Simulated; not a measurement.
# AlH₂O (doublet): PBE, BLYP, r2SCAN, B97M-V, PBE0, B3LYP, wB97M-V, B2PLYP over vertical spin and charge gaps, def2-QZVPP, part 2 of 3

Gaussian basis; def2-QZVPP, all electrons in the functionals, frozen cores in the correlation of double hybrids and RPA. The steps go on from the part before.

### Step 14. B97M-V, charge 0, doublet

Contents of in.yaml:

```yaml
crystal:
  periodic: [false, false, false]
  atoms:
    - {symbol: Al, position_ang: [0.000000, -0.079020, 0.634433]}
    - {symbol: O, position_ang: [0.000000, 0.000201, -1.063260]}
    - {symbol: H, position_ang: [0.000000, 1.302005, 1.467317]}
    - {symbol: H, position_ang: [0.000000, 0.810086, -1.572931]}
basis:
  gaussian: {orbitals: "def2-QZVPP.json"}
magnetization: {spin_polarized: true, initial_magnetization: 1}
hamiltonian: {xc: {name: B97M-V}}
```

On the command line:

```
$ dft run in.yaml --threads 1 --pin off --events-out ev --progress --plain --max-ram 2393MiB
```

Standard output (excerpt; [...] marks lines left out):

```text
Functional definition: B97M-V
  name "B97M-V"
  cite "Mardirossian & Head-Gordon, J. Chem. Phys. 142, 074111 (2015) doi:10.1063/1.4907719"
  cite "Becke, J. Chem. Phys. 107, 8554 (1997) doi:10.1063/1.475007"
  cite "Vydrov & Van Voorhis, J. Chem. Phys. 133, 244103 (2010) doi:10.1063/1.3521275"
  # Of w^i u^j: cxij and so on, Table III.
[...]
  gx(w, u) = cx00 + cx01*u + cx02*u^2 + (cx10 + cx11*u)*w
[...]
  gos(w, u) = cos00 + cos01*u + cos03*u^3 + cos10*w + cos32*w^3*u^2
[...]
      + integral(e_c_pw_mod_opposite_spin*gos(b97_w_opposite, b97_u_opposite)) + vv10(b, c)
656 factors; their error is unknown
[...]
mean field -8675.73731163 eV, -318.8274655766 hartree, gradient 5.9e-5 eV, S^2 0.751709; 0 other end points of the search recorded, 0 dependent functions left out
reference -8675.73738145 eV, -318.8274681424 hartree; 12, 11 occupied and 175, 176 virtual orbitals, 656 factors
Total energy: -8675.73738145 eV, -318.8274681424 hartree
```

Run time: 12 s. Hardware: 1 thread of Arm Neoverse V2, shared host; peak memory 0.28 GiB.

From the report: ⟨S²⟩ of the determinant 0.752 (pure doublet: 0.75).

### Step 15. B97M-V, charge 0, quartet

in.yaml: that of step 14 with these lines changed.

```diff
@@ -9,3 +9,3 @@
   gaussian: {orbitals: "def2-QZVPP.json"}
-magnetization: {spin_polarized: true, initial_magnetization: 1}
+magnetization: {spin_polarized: true, initial_magnetization: 3}
 hamiltonian: {xc: {name: B97M-V}}
```

The command is unchanged.

Standard output (excerpt; [...] marks lines left out):

```text
Functional definition: B97M-V
  name "B97M-V"
  cite "Mardirossian & Head-Gordon, J. Chem. Phys. 142, 074111 (2015) doi:10.1063/1.4907719"
  cite "Becke, J. Chem. Phys. 107, 8554 (1997) doi:10.1063/1.475007"
  cite "Vydrov & Van Voorhis, J. Chem. Phys. 133, 244103 (2010) doi:10.1063/1.3521275"
  # Of w^i u^j: cxij and so on, Table III.
[...]
  gx(w, u) = cx00 + cx01*u + cx02*u^2 + (cx10 + cx11*u)*w
[...]
  gos(w, u) = cos00 + cos01*u + cos03*u^3 + cos10*w + cos32*w^3*u^2
[...]
      + integral(e_c_pw_mod_opposite_spin*gos(b97_w_opposite, b97_u_opposite)) + vv10(b, c)
656 factors; their error is unknown
[...]
mean field -8669.93351725 eV, -318.6141800668 hartree, gradient 1.8e-6 eV, S^2 3.756119; 10 other end points of the search recorded, 0 dependent functions left out
reference -8669.93359107 eV, -318.6141827796 hartree; 13, 10 occupied and 174, 177 virtual orbitals, 656 factors
Total energy: -8669.93359107 eV, -318.6141827796 hartree
```

Wall time 61 s (1 thread of Arm Neoverse V2, shared host); peak memory 0.51 GiB.

From the report: ⟨S²⟩ of the determinant 3.756 (pure quartet: 3.75).

From charge 0, doublet: +5.804 eV.

### Step 16. B97M-V, charge 1, singlet

in.yaml: that of step 15 with these lines changed.

```diff
@@ -9,3 +9,3 @@
   gaussian: {orbitals: "def2-QZVPP.json"}
-magnetization: {spin_polarized: true, initial_magnetization: 3}
+total_charge: 1
 hamiltonian: {xc: {name: B97M-V}}
```

The command is unchanged.

Standard output (excerpt; [...] marks lines left out):

```text
Functional definition: B97M-V
  name "B97M-V"
  cite "Mardirossian & Head-Gordon, J. Chem. Phys. 142, 074111 (2015) doi:10.1063/1.4907719"
  cite "Becke, J. Chem. Phys. 107, 8554 (1997) doi:10.1063/1.475007"
  cite "Vydrov & Van Voorhis, J. Chem. Phys. 133, 244103 (2010) doi:10.1063/1.3521275"
  # Of w^i u^j: cxij and so on, Table III.
[...]
  gx(w, u) = cx00 + cx01*u + cx02*u^2 + (cx10 + cx11*u)*w
[...]
  gos(w, u) = cos00 + cos01*u + cos03*u^3 + cos10*w + cos32*w^3*u^2
[...]
      + integral(e_c_pw_mod_opposite_spin*gos(b97_w_opposite, b97_u_opposite)) + vv10(b, c)
656 factors; their error is unknown
[...]
mean field -8667.60734722 eV, -318.5286948952 hartree, gradient 2.6e-5 eV, S^2 0.000000; 0 other end points of the search recorded, 0 dependent functions left out
reference -8667.60739904 eV, -318.5286967993 hartree; 11, 11 occupied and 176, 176 virtual orbitals, 656 factors
Total energy: -8667.60739904 eV, -318.5286967993 hartree
```

Wall time 7 s (1 thread of Arm Neoverse V2, shared host).

From charge 0, doublet: +8.130 eV.

### Step 17. B97M-V, charge 1, triplet

in.yaml: that of step 16 with these lines changed.

```diff
@@ -10,2 +10,3 @@
 total_charge: 1
+magnetization: {spin_polarized: true, initial_magnetization: 2}
 hamiltonian: {xc: {name: B97M-V}}
```

The command is unchanged.

Standard output (excerpt; [...] marks lines left out):

```text
Functional definition: B97M-V
  name "B97M-V"
  cite "Mardirossian & Head-Gordon, J. Chem. Phys. 142, 074111 (2015) doi:10.1063/1.4907719"
  cite "Becke, J. Chem. Phys. 107, 8554 (1997) doi:10.1063/1.475007"
  cite "Vydrov & Van Voorhis, J. Chem. Phys. 133, 244103 (2010) doi:10.1063/1.3521275"
  # Of w^i u^j: cxij and so on, Table III.
[...]
  gx(w, u) = cx00 + cx01*u + cx02*u^2 + (cx10 + cx11*u)*w
[...]
  gos(w, u) = cos00 + cos01*u + cos03*u^3 + cos10*w + cos32*w^3*u^2
[...]
      + integral(e_c_pw_mod_opposite_spin*gos(b97_w_opposite, b97_u_opposite)) + vv10(b, c)
656 factors; their error is unknown
[...]
mean field -8664.43043730 eV, -318.4119456090 hartree, gradient 1.2e-5 eV, S^2 2.009131; 4 other end points of the search recorded, 0 dependent functions left out
reference -8664.43049731 eV, -318.4119478141 hartree; 12, 10 occupied and 175, 177 virtual orbitals, 656 factors
Total energy: -8664.43049731 eV, -318.4119478141 hartree
```

Wall time 35 s (1 thread of Arm Neoverse V2, shared host); peak memory 0.45 GiB.

From the report: ⟨S²⟩ of the determinant 2.009 (pure triplet: 2.00).

From charge 0, doublet: +11.307 eV.

### Step 18. PBE0, charge 0, doublet

in.yaml: that of step 17 with these lines changed.

```diff
@@ -9,4 +9,4 @@
   gaussian: {orbitals: "def2-QZVPP.json"}
-total_charge: 1
-magnetization: {spin_polarized: true, initial_magnetization: 2}
-hamiltonian: {xc: {name: B97M-V}}
+magnetization: {spin_polarized: true, initial_magnetization: 1}
+hamiltonian: {xc: {name: PBE0}}
+output: {orbitals: {seedname: orbitals}}
```

The command is unchanged.

Standard output (excerpt; [...] marks lines left out):

```text
Functional definition: PBE0
  name "PBE0"
  cite "Adamo & Barone, J. Chem. Phys. 110, 6158 (1999) doi:10.1063/1.478522"
  cite "Perdew, Burke & Ernzerhof, Phys. Rev. Lett. 77, 3865 (1996) doi:10.1103/PhysRevLett.77.3865"
  parent pbe
[...]
711 factors; their error is unknown
[...]
mean field -8672.63022982 eV, -318.7132824260 hartree, gradient 1.2e-5 eV, S^2 0.753177; 0 other end points of the search recorded, 0 dependent functions left out
reference -8672.63026552 eV, -318.7132837379 hartree; 12, 11 occupied and 175, 176 virtual orbitals, 711 factors
Total energy: -8672.63026552 eV, -318.7132837379 hartree
```

It took 4.2 s on 1 thread of Arm Neoverse V2, shared host; peak memory 0.31 GiB.

From the report: ⟨S²⟩ of the determinant 0.753 (pure doublet: 0.75).

### Step 19. PBE0, charge 0, quartet

in.yaml: that of step 18 with these lines changed.

```diff
@@ -9,3 +9,3 @@
   gaussian: {orbitals: "def2-QZVPP.json"}
-magnetization: {spin_polarized: true, initial_magnetization: 1}
+magnetization: {spin_polarized: true, initial_magnetization: 3}
 hamiltonian: {xc: {name: PBE0}}
```

Launched as before.

Standard output (excerpt; [...] marks lines left out):

```text
Functional definition: PBE0
  name "PBE0"
  cite "Adamo & Barone, J. Chem. Phys. 110, 6158 (1999) doi:10.1063/1.478522"
  cite "Perdew, Burke & Ernzerhof, Phys. Rev. Lett. 77, 3865 (1996) doi:10.1103/PhysRevLett.77.3865"
  parent pbe
[...]
711 factors; their error is unknown
[...]
mean field -8667.09253294 eV, -318.5097758192 hartree, gradient 2.1e-5 eV, S^2 3.759390; 2 other end points of the search recorded, 0 dependent functions left out
reference -8667.09257298 eV, -318.5097772906 hartree; 13, 10 occupied and 174, 177 virtual orbitals, 711 factors
Total energy: -8667.09257298 eV, -318.5097772906 hartree
```

It took 6.5 s on 1 thread of Arm Neoverse V2, shared host; peak memory 0.31 GiB.

From the report: ⟨S²⟩ of the determinant 3.759 (pure quartet: 3.75).

From charge 0, doublet: +5.538 eV.

### Step 20. PBE0, charge 1, singlet

in.yaml: that of step 19 with these lines changed.

```diff
@@ -9,3 +9,3 @@
   gaussian: {orbitals: "def2-QZVPP.json"}
-magnetization: {spin_polarized: true, initial_magnetization: 3}
+total_charge: 1
 hamiltonian: {xc: {name: PBE0}}
```

Launched as before.

Standard output (excerpt; [...] marks lines left out):

```text
Functional definition: PBE0
  name "PBE0"
  cite "Adamo & Barone, J. Chem. Phys. 110, 6158 (1999) doi:10.1063/1.478522"
  cite "Perdew, Burke & Ernzerhof, Phys. Rev. Lett. 77, 3865 (1996) doi:10.1103/PhysRevLett.77.3865"
  parent pbe
[...]
711 factors; their error is unknown
[...]
mean field -8664.45092883 eV, -318.4126986586 hartree, gradient 6.7e-5 eV, S^2 0.000000; 0 other end points of the search recorded, 0 dependent functions left out
reference -8664.45095544 eV, -318.4126996365 hartree; 11, 11 occupied and 176, 176 virtual orbitals, 711 factors
Total energy: -8664.45095544 eV, -318.4126996365 hartree
```

Wall time 2.2 s (1 thread of Arm Neoverse V2, shared host); peak memory 0.26 GiB.

From charge 0, doublet: +8.179 eV.

### Step 21. PBE0, charge 1, triplet

in.yaml: that of step 20 with these lines changed.

```diff
@@ -10,2 +10,3 @@
 total_charge: 1
+magnetization: {spin_polarized: true, initial_magnetization: 2}
 hamiltonian: {xc: {name: PBE0}}
```

The command is unchanged.

Standard output (excerpt; [...] marks lines left out):

```text
Functional definition: PBE0
  name "PBE0"
  cite "Adamo & Barone, J. Chem. Phys. 110, 6158 (1999) doi:10.1063/1.478522"
  cite "Perdew, Burke & Ernzerhof, Phys. Rev. Lett. 77, 3865 (1996) doi:10.1103/PhysRevLett.77.3865"
  parent pbe
[...]
711 factors; their error is unknown
[...]
mean field -8661.34469758 eV, -318.2985467658 hartree, gradient 2.0e-5 eV, S^2 2.017854; 1 other end points of the search recorded, 0 dependent functions left out
reference -8661.34472753 eV, -318.2985478664 hartree; 12, 10 occupied and 175, 177 virtual orbitals, 711 factors
Total energy: -8661.34472753 eV, -318.2985478664 hartree
```

Wall time 8.5 s (1 thread of Arm Neoverse V2, shared host); peak memory 0.41 GiB.

From the report: ⟨S²⟩ of the determinant 2.018 (pure triplet: 2.00).

From charge 0, doublet: +11.286 eV.

### Step 22. B3LYP, charge 0, doublet

in.yaml: that of step 21 with these lines changed.

```diff
@@ -9,5 +9,3 @@
   gaussian: {orbitals: "def2-QZVPP.json"}
-total_charge: 1
-magnetization: {spin_polarized: true, initial_magnetization: 2}
-hamiltonian: {xc: {name: PBE0}}
-output: {orbitals: {seedname: orbitals}}
+magnetization: {spin_polarized: true, initial_magnetization: 1}
+hamiltonian: {xc: {name: B3LYP}}
```

Launched as before.

Standard output (excerpt; [...] marks lines left out):

```text
Functional definition: B3LYP
  name "B3LYP"
  cite "Stephens, Devlin, Chabalowski & Frisch, J. Phys. Chem. 98, 11623 (1994) doi:10.1021/j100096a001"
  cite "Becke, Phys. Rev. A 38, 3098 (1988) doi:10.1103/PhysRevA.38.3098"
  cite "Lee, Yang & Parr, Phys. Rev. B 37, 785 (1988) doi:10.1103/PhysRevB.37.785"
  cite "Vosko, Wilk & Nusair, Can. J. Phys. 58, 1200 (1980) doi:10.1139/p80-159"
[...]
692 factors; their error is unknown
[...]
mean field -8678.74124149 eV, -318.9378579628 hartree, gradient 1.8e-5 eV, S^2 0.752899; 0 other end points of the search recorded, 0 dependent functions left out
reference -8678.74146523 eV, -318.9378661849 hartree; 12, 11 occupied and 175, 176 virtual orbitals, 692 factors
Total energy: -8678.74146523 eV, -318.9378661849 hartree
```

It took 3.9 s on 1 thread of Arm Neoverse V2, shared host; peak memory 0.31 GiB.

From the report: ⟨S²⟩ of the determinant 0.753 (pure doublet: 0.75).

### Step 23. B3LYP, charge 0, quartet

in.yaml: that of step 22 with these lines changed.

```diff
@@ -9,3 +9,3 @@
   gaussian: {orbitals: "def2-QZVPP.json"}
-magnetization: {spin_polarized: true, initial_magnetization: 1}
+magnetization: {spin_polarized: true, initial_magnetization: 3}
 hamiltonian: {xc: {name: B3LYP}}
```

Launched as before.

Standard output (excerpt; [...] marks lines left out):

```text
Functional definition: B3LYP
  name "B3LYP"
  cite "Stephens, Devlin, Chabalowski & Frisch, J. Phys. Chem. 98, 11623 (1994) doi:10.1021/j100096a001"
  cite "Becke, Phys. Rev. A 38, 3098 (1988) doi:10.1103/PhysRevA.38.3098"
  cite "Lee, Yang & Parr, Phys. Rev. B 37, 785 (1988) doi:10.1103/PhysRevB.37.785"
  cite "Vosko, Wilk & Nusair, Can. J. Phys. 58, 1200 (1980) doi:10.1139/p80-159"
[...]
692 factors; their error is unknown
[...]
mean field -8673.02121181 eV, -318.7276507492 hartree, gradient 1.6e-5 eV, S^2 3.759004; 2 other end points of the search recorded, 0 dependent functions left out
reference -8673.02143770 eV, -318.7276590504 hartree; 13, 10 occupied and 174, 177 virtual orbitals, 692 factors
Total energy: -8673.02143770 eV, -318.7276590504 hartree
```

Run time: 6.5 s. Hardware: 1 thread of Arm Neoverse V2, shared host; peak memory 0.31 GiB.

From the report: ⟨S²⟩ of the determinant 3.759 (pure quartet: 3.75).

From charge 0, doublet: +5.720 eV.

### Step 24. B3LYP, charge 1, singlet

in.yaml: that of step 23 with these lines changed.

```diff
@@ -9,3 +9,3 @@
   gaussian: {orbitals: "def2-QZVPP.json"}
-magnetization: {spin_polarized: true, initial_magnetization: 3}
+total_charge: 1
 hamiltonian: {xc: {name: B3LYP}}
```

Launched as before.

Standard output (excerpt; [...] marks lines left out):

```text
Functional definition: B3LYP
  name "B3LYP"
  cite "Stephens, Devlin, Chabalowski & Frisch, J. Phys. Chem. 98, 11623 (1994) doi:10.1021/j100096a001"
  cite "Becke, Phys. Rev. A 38, 3098 (1988) doi:10.1103/PhysRevA.38.3098"
  cite "Lee, Yang & Parr, Phys. Rev. B 37, 785 (1988) doi:10.1103/PhysRevB.37.785"
  cite "Vosko, Wilk & Nusair, Can. J. Phys. 58, 1200 (1980) doi:10.1139/p80-159"
[...]
692 factors; their error is unknown
[...]
mean field -8670.53877773 eV, -318.6364229791 hartree, gradient 1.3e-5 eV, S^2 0.000000; 0 other end points of the search recorded, 0 dependent functions left out
reference -8670.53898176 eV, -318.6364304771 hartree; 11, 11 occupied and 176, 176 virtual orbitals, 692 factors
Total energy: -8670.53898176 eV, -318.6364304771 hartree
```

It took 2.6 s on 1 thread of Arm Neoverse V2, shared host; peak memory 0.26 GiB.

From charge 0, doublet: +8.202 eV.

### Step 25. B3LYP, charge 1, triplet

in.yaml: that of step 24 with these lines changed.

```diff
@@ -10,2 +10,3 @@
 total_charge: 1
+magnetization: {spin_polarized: true, initial_magnetization: 2}
 hamiltonian: {xc: {name: B3LYP}}
```

Launched as before.

Standard output (excerpt; [...] marks lines left out):

```text
Functional definition: B3LYP
  name "B3LYP"
  cite "Stephens, Devlin, Chabalowski & Frisch, J. Phys. Chem. 98, 11623 (1994) doi:10.1021/j100096a001"
  cite "Becke, Phys. Rev. A 38, 3098 (1988) doi:10.1103/PhysRevA.38.3098"
  cite "Lee, Yang & Parr, Phys. Rev. B 37, 785 (1988) doi:10.1103/PhysRevB.37.785"
  cite "Vosko, Wilk & Nusair, Can. J. Phys. 58, 1200 (1980) doi:10.1139/p80-159"
[...]
692 factors; their error is unknown
[...]
mean field -8667.41934190 eV, -318.5217858271 hartree, gradient 2.2e-6 eV, S^2 2.014074; 1 other end points of the search recorded, 0 dependent functions left out
reference -8667.41954697 eV, -318.5217933632 hartree; 12, 10 occupied and 175, 177 virtual orbitals, 692 factors
Total energy: -8667.41954697 eV, -318.5217933632 hartree
```

Wall time 8.5 s (1 thread of Arm Neoverse V2, shared host); peak memory 0.4 GiB.

From the report: ⟨S²⟩ of the determinant 2.014 (pure triplet: 2.00).

From charge 0, doublet: +11.322 eV.

(Part 2 of 3 ends here.)
